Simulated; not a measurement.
# AlH3 (singlet): from Hartree-Fock to the top rungs at distance Al1–H3 = 5.462 Å, aug-cc-pVDZ, part 2 of 2

Gaussian basis; aug-cc-pVDZ, core rule «outside noble gas», up to 5 orbitals frozen. The steps go on from the part before.

**12. CASSCF and MRCISD+Q, 6 electrons in 7 orbitals**

in.yaml

```yaml
crystal:
  periodic: [false, false, false]
  atoms:
    - {symbol: Al, position_ang: [0.066171, -0.112140, 0.000229]}
    - {symbol: H, position_ang: [1.651947, -0.097089, 0.000146]}
    - {symbol: H, position_ang: [-2.709601, 4.591948, -0.009380]}
    - {symbol: H, position_ang: [-0.713682, -1.492985, 0.003102]}
basis:
  gaussian: {orbitals: aug-cc-pVDZ}
correlation: {method: fic_mrcisd_q, electrons: outside_noble_gas, active_space: {window: {electrons: 6, orbitals: 7}, shells: [{species: Al, l: s, shell: 3}, {species: Al, l: p, shell: 3}, {species: H, l: s, shell: 1}]}}
```

Command:

```sh
$ dft run in.yaml --threads 1 --pin off --events-out ev --progress --plain --max-ram 4096MiB --backend cpu
```

Standard output (excerpt; [...] marks lines left out):

```text
Functional definition: HF
  name "HF"
  cite "Fock, Z. Phys. 61, 126 (1930) doi:10.1007/BF01340294"
  parent pbe
[...]
897 factors; integrals over basis functions are off by at most 2.4e-7 eV
[...]
mean field -6622.81771573 eV, -243.3840619460 hartree, gradient 4.8e-7 eV, S^2 0.000000; 0 other end points of the search recorded, 0 dependent functions left out; unrestricted orbitals would lower it
reference -6622.81771573 eV, -243.3840619460 hartree; 8, 8 occupied and 46, 46 virtual orbitals, 897 factors
state -6627.51566456 eV, -243.5567083811 hartree
contracted CI cycle   1: correlation 0.00000000 eV, 0.0000000000 hartree, residual 8.13e0 eV
contracted CI cycle   2: correlation -1.24093856 eV, -0.0456036510 hartree, residual 1.73e0 eV
contracted CI cycle   3: correlation -1.30380335 eV, -0.0479138893 hartree, residual 5.00e-1 eV
contracted CI cycle   4: correlation -1.30839511 eV, -0.0480826336 hartree, residual 1.30e-1 eV
contracted CI cycle   5: correlation -1.30871581 eV, -0.0480944189 hartree, residual 3.89e-2 eV
contracted CI cycle   6: correlation -1.30874737 eV, -0.0480955788 hartree, residual 1.05e-2 eV
contracted CI cycle   7: correlation -1.30874982 eV, -0.0480956686 hartree, residual 3.43e-3 eV
contracted CI cycle   8: correlation -1.30875006 eV, -0.0480956775 hartree, residual 1.03e-3 eV
state -6627.51566456 eV, -243.5567083811 hartree; corrected -6628.87029347 eV, -243.6064900754 hartree
Total energy: -6628.87029347 eV, -243.6064900754 hartree
Checks for a lower state left out: starts, orbital_swaps
```

It took 2.1 s on 1 thread of AMD EPYC 7R13, shared host.

From the report: 321 determinants; active occupations 1.98, 1.97, 1.05, 0.95, 0.03, 0.02, 0.01.

**13. CASSCF and MRCISD+Q(relaxed), 6 electrons in 7 orbitals**

in.yaml

```yaml
crystal:
  periodic: [false, false, false]
  atoms:
    - {symbol: Al, position_ang: [0.066171, -0.112140, 0.000229]}
    - {symbol: H, position_ang: [1.651947, -0.097089, 0.000146]}
    - {symbol: H, position_ang: [-2.709601, 4.591948, -0.009380]}
    - {symbol: H, position_ang: [-0.713682, -1.492985, 0.003102]}
basis:
  gaussian: {orbitals: aug-cc-pVDZ}
correlation: {method: fic_mrcisd_q_relaxed, electrons: outside_noble_gas, active_space: {window: {electrons: 6, orbitals: 7}, shells: [{species: Al, l: s, shell: 3}, {species: Al, l: p, shell: 3}, {species: H, l: s, shell: 1}]}}
```

Same command.

Standard output (excerpt; [...] marks lines left out):

```text
Functional definition: HF
  name "HF"
  cite "Fock, Z. Phys. 61, 126 (1930) doi:10.1007/BF01340294"
  parent pbe
[...]
897 factors; integrals over basis functions are off by at most 2.4e-7 eV
[...]
mean field -6622.81771573 eV, -243.3840619460 hartree, gradient 4.8e-7 eV, S^2 0.000000; 0 other end points of the search recorded, 0 dependent functions left out; unrestricted orbitals would lower it
reference -6622.81771573 eV, -243.3840619460 hartree; 8, 8 occupied and 46, 46 virtual orbitals, 897 factors
state -6627.51566456 eV, -243.5567083811 hartree
contracted CI cycle   1: correlation 0.00000000 eV, 0.0000000000 hartree, residual 8.13e0 eV
contracted CI cycle   2: correlation -1.24093856 eV, -0.0456036510 hartree, residual 1.85e0 eV
contracted CI cycle   3: correlation -1.31186430 eV, -0.0482101237 hartree, residual 6.58e-1 eV
contracted CI cycle   4: correlation -1.31959810 eV, -0.0484943356 hartree, residual 2.42e-1 eV
contracted CI cycle   5: correlation -1.32069893 eV, -0.0485347904 hartree, residual 9.20e-2 eV
contracted CI cycle   6: correlation -1.32087464 eV, -0.0485412477 hartree, residual 4.64e-2 eV
contracted CI cycle   7: correlation -1.32092151 eV, -0.0485429700 hartree, residual 2.27e-2 eV
contracted CI cycle   8: correlation -1.32093298 eV, -0.0485433915 hartree, residual 9.43e-3 eV
contracted CI cycle   9: correlation -1.32093497 eV, -0.0485434646 hartree, residual 4.09e-3 eV
contracted CI cycle  10: correlation -1.32093532 eV, -0.0485434776 hartree, residual 1.63e-3 eV
contracted CI cycle  11: correlation -1.32093538 eV, -0.0485434799 hartree, residual 7.78e-4 eV
state -6627.51566456 eV, -243.5567083811 hartree; corrected -6628.88405680 eV, -243.6069958684 hartree
Total energy: -6628.88405680 eV, -243.6069958684 hartree
Checks for a lower state left out: starts, orbital_swaps
```

Wall time 2.6 s (1 thread of AMD EPYC 7R13, shared host).

From the report: 321 determinants; active occupations 1.98, 1.97, 1.05, 0.95, 0.03, 0.02, 0.01.

**14. CASSCF and NEVPT2, 6 electrons in 7 orbitals**

in.yaml

```yaml
crystal:
  periodic: [false, false, false]
  atoms:
    - {symbol: Al, position_ang: [0.066171, -0.112140, 0.000229]}
    - {symbol: H, position_ang: [1.651947, -0.097089, 0.000146]}
    - {symbol: H, position_ang: [-2.709601, 4.591948, -0.009380]}
    - {symbol: H, position_ang: [-0.713682, -1.492985, 0.003102]}
basis:
  gaussian: {orbitals: aug-cc-pVDZ}
correlation: {method: sc_nevpt2, electrons: outside_noble_gas, active_space: {window: {electrons: 6, orbitals: 7}, shells: [{species: Al, l: s, shell: 3}, {species: Al, l: p, shell: 3}, {species: H, l: s, shell: 1}]}}
```

Launched as before.

Standard output:

```text
Functional definition: HF
  name "HF"
  cite "Fock, Z. Phys. 61, 126 (1930) doi:10.1007/BF01340294"
  parent pbe
  exchange = exact_x
  correlation = 0
897 factors; integrals over basis functions are off by at most 2.4e-7 eV
mean field evaluation 1: about -6620.2378 eV, gradient 1.3e1 eV
mean field evaluation 2: about -6620.2374 eV, gradient 1.3e1 eV
mean field evaluation 4: about -6621.1276 eV, gradient 9.7e0 eV
mean field evaluation 8: about -6622.8146 eV, gradient 6.5e-1 eV
mean field evaluation 16: about -6622.8177 eV, gradient 4.8e-7 eV
mean field -6622.81771573 eV, -243.3840619460 hartree, gradient 4.8e-7 eV, S^2 0.000000; 0 other end points of the search recorded, 0 dependent functions left out; unrestricted orbitals would lower it
reference -6622.81771573 eV, -243.3840619460 hartree; 8, 8 occupied and 46, 46 virtual orbitals, 897 factors
state -6627.51566456 eV, -243.5567083811 hartree
state -6627.51566456 eV, -243.5567083811 hartree; corrected -6628.38158493 eV, -243.5885303678 hartree
Total energy: -6628.38158493 eV, -243.5885303678 hartree
Checks for a lower state left out: starts, orbital_swaps
```

Run time: 1.3 s. Hardware: 1 thread of AMD EPYC 7R13, shared host.

From the report: 321 determinants; active occupations 1.98, 1.97, 1.05, 0.95, 0.03, 0.02, 0.01.

**15. Full CI**

Edit in.yaml of step 14 so:

```diff
@@ -9,2 +9,2 @@
   gaussian: {orbitals: aug-cc-pVDZ}
-correlation: {method: sc_nevpt2, electrons: outside_noble_gas, active_space: {window: {electrons: 6, orbitals: 7}, shells: [{species: Al, l: s, shell: 3}, {species: Al, l: p, shell: 3}, {species: H, l: s, shell: 1}]}}
+correlation: {method: fci, electrons: outside_noble_gas}
```

Command:

```sh
$ dft run in.yaml --threads 2 --pin off --events-out ev --progress --plain --max-ram 24576MiB --backend cuda --devices 0, --max-vram 18GiB
```

Standard output (excerpt; [...] marks lines left out):

```text
Functional definition: HF
  name "HF"
  cite "Fock, Z. Phys. 61, 126 (1930) doi:10.1007/BF01340294"
  parent pbe
[...]
897 factors; integrals over basis functions are off by at most 2.4e-7 eV
[...]
mean field -6622.81771573 eV, -243.3840619460 hartree, gradient 4.8e-7 eV, S^2 0.000000; 0 other end points of the search recorded, 0 dependent functions left out; unrestricted orbitals would lower it
unrestricted determinant -6626.67909476 eV, -243.5259650080 hartree, S^2 1.0033
5 core orbitals not correlated: weight in the atoms' cores, before any rotation towards them, 1.000 or more for the frozen orbitals, at most 0.000 for the correlated occupied ones
reference -6622.81771573 eV, -243.3840619460 hartree; 3, 3 occupied and 46, 46 virtual orbitals, 897 factors
state -6628.86428727 eV, -243.6062693514 hartree
Total energy: -6628.86428727 eV, -243.6062693514 hartree
```

Run time: 9.5 s. Hardware: 1 × H100 (card shared with other runs) with 2 threads of AMD EPYC 7R13, shared host; peak host memory 0.88 GiB.

From the report: 85,404,472 determinants, symmetry A1.

**16. Natural occupations**

Natural occupations of the FCI state about the gap (report; correlated orbitals 1 to 10): 1.950, 1.942, 1.046, 0.942, 0.026, 0.020, 0.018, 0.009, 0.009, 0.008. The count of effectively unpaired electrons, Σ n²(2 − n)², is 2.02; a single determinant of this spin has 0.

**17. The ladder**

The yardstick is full CI for this spin, exact in this basis with these frozen cores. Rows without a time come out of other runs: HF, MP2 and CCSD of CCSD(T), CCSDT of CCSDT(Q), CASSCF and MRCISD of the multireference runs.

| method | energy from the lowest RHF (meV) | from FCI (meV) | time |
| --- | --- | --- | --- |
| RHF | 0.0 | +6046.6 |  |
| UHF | -3861.4 | +2185.2 |  |
| RMP2 | -3818.2 | +2228.4 |  |
| UMP2 | -5452.8 | +593.8 |  |
| CISD | -4872.8 | +1173.8 | 0.94 s |
| RCCSD | -5722.7 | +323.9 |  |
| UCCSD | -5999.2 | +47.4 |  |
| RCCSD(T) | -6445.1 | -398.5 | 3 s |
| UCCSD(T) | -6031.9 | +14.7 | 4 s |
| BCCD(T) | -6134.4 | -87.8 | 3.2 s |
| RCCSDT | -6032.1 | +14.5 |  |
| UCCSDT | -6045.3 | +1.3 |  |
| RCCSDT(Q) | -6071.1 | -24.5 | 14 s |
| UCCSDT(Q) | -6045.8 | +0.8 | 30 s |
| RCCSDTQ | -6046.6 | 0.0 | 8.5 s (GPU) |
| CASSCF pair | -3838.1 | +2208.5 |  |
| NEVPT2 pair | -5445.2 | +601.4 | 0.55 s |
| MRCISD pair | -5944.8 | +101.8 |  |
| MRCISD+Q pair | -6067.6 | -21.0 | 3.6 s (GPU) |
| CASSCF valence | -4698.0 | +1348.6 |  |
| NEVPT2 valence | -5563.9 | +482.7 | 1.3 s |
| MRCISD valence | -6006.7 | +39.9 |  |
| MRCISD+Q valence | -6052.6 | -6.0 | 2.1 s |
| MRCISD+Q(relaxed) valence | -6066.4 | -19.8 | 2.6 s |
| FCI | -6046.6 | 0 | 9.5 s (GPU) |

Some runs used a GPU and others CPU threads alone; cost is compared among the CPU runs only.

Among the levels timed on like hardware, those that no quicker one beats, quickest first: NEVPT2 pair (0.55 s, +601.4 meV); NEVPT2 valence (1.3 s, +482.7 meV); MRCISD+Q valence (2.1 s, -6.0 meV); UCCSDT(Q) (30 s, +0.8 meV).

The program flags RCCSD(T), BCCD(T), RCCSDT(Q), RCCSDTQ as in doubt (see the logs), so those rows may rest on another solution; read them beside their warnings.

**18. Summary of results**

This closing draws on all 2 parts.

| quantity | value |
| --- | --- |
| FCI below the RHF energy | -6.0466 eV |
| RMP2 from FCI | +2228.4 meV |
| UMP2 from FCI | +593.8 meV |
| RCCSD from FCI | +323.9 meV |
| RCCSD(T) from FCI | -398.5 meV |
| UCCSD(T) from FCI | +14.7 meV |
| RCCSDT(Q) from FCI | -24.5 meV |
| UCCSDT(Q) from FCI | +0.8 meV |
| NEVPT2 pair from FCI | +601.4 meV |
| MRCISD+Q pair from FCI | -21.0 meV |
| NEVPT2 valence from FCI | +482.7 meV |
| levels within 1 kcal/mol (43 meV) | UCCSD(T), RCCSDT, UCCSDT, RCCSDT(Q), UCCSDT(Q), RCCSDTQ, MRCISD+Q pair, MRCISD valence, MRCISD+Q valence, MRCISD+Q(relaxed) valence |
| T1 diagnostic | 0.181 |
| effectively unpaired electrons | 2.02 |

In words: RCCSD(T) misses by -398.5 meV, 6.6 % of the correlation energy. CCSD(T) misses by -398.5 meV on the restricted determinant and by +14.7 meV on the unrestricted one; the two need not hold the same state or core. RCCSD(T), BCCD(T), RCCSDT(Q), MRCISD+Q pair, MRCISD+Q valence, MRCISD+Q(relaxed) valence fall below full CI, which methods that aren't variational can do. The occupations show strong static correlation (2.0 unpaired electrons where one determinant has 0). Of the multireference levels listed MRCISD+Q valence comes nearest in total energy (-6.0 meV), which doesn't show that its space is the better one. These misses are within one basis, not against nature.

For cost: UCCSDT(Q) gets within 0.8 meV in 30 s; the quickest level in the cost chart, NEVPT2 pair, takes 0.55 s and misses by 601.4 meV.
